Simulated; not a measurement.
# P³⁺ in [Ne] 3s2: an all-electron calculation

What are the levels of the phosphorus ion P3+, how large are its shells, and how does its energy divide?

Method: non-relativistic Kohn-Sham, SOGGA, spin-polarised, spherical densities, point nucleus. Code: a radial shooting solver on a logarithmic mesh, Libxc functionals.

## (1) Starting point

| Property | Result |
| --- | --- |
| element | phosphorus (Z = 15) |
| charge | +3 |
| electrons | 12 |
| configuration | [Ne] 3s2 |

Outer shells as boxes (Hund's rule):

P³⁺
```
[Ne] core
3s [↑↓]
```

## (2) The calculation

Input:

```text
Z 15
configuration [Ne] 3s2 3p0 4s0 3d0 4f0
relativity non-relativistic
functional sogga,pbe
spin polarised
nucleus point
```

What does the calculation give?

The runs gave:

```
                        quantity                   value
                    total energy      -338.21743 hartree
exchange-correlation share of it                  6.29 %
                            −T/E                  0.9988
          highest occupied level          3s, -45.318 eV
    most extended occupied level  3s up, <r> = 1.68 bohr
 radius at density 0.001 e/bohr³               3.08 bohr
    maxima of the radial density                       2
         ionisation energy, NIST        51.444 (exp.) eV
```

The radial density shows 2 maxima for 3 occupied principal shells; where shells overlap, one shows as a shoulder or not at all. The ratio −T/E is 0.9988; for a non-relativistic Coulomb system it is 1 up to the kinetic part of correlation. The top level binds by 45.318 eV, 88 % of the NIST ionisation energy of 51.444 eV; the potential of a semilocal functional falls off too fast, so its top eigenvalue is too shallow. 

**Sources of the measured values.**

NIST reports: ionisation energy of P³⁺ 51.4439 eV.

Time and hardware: the run behind this took 0.13 s of wall time on one thread (processor not recorded).
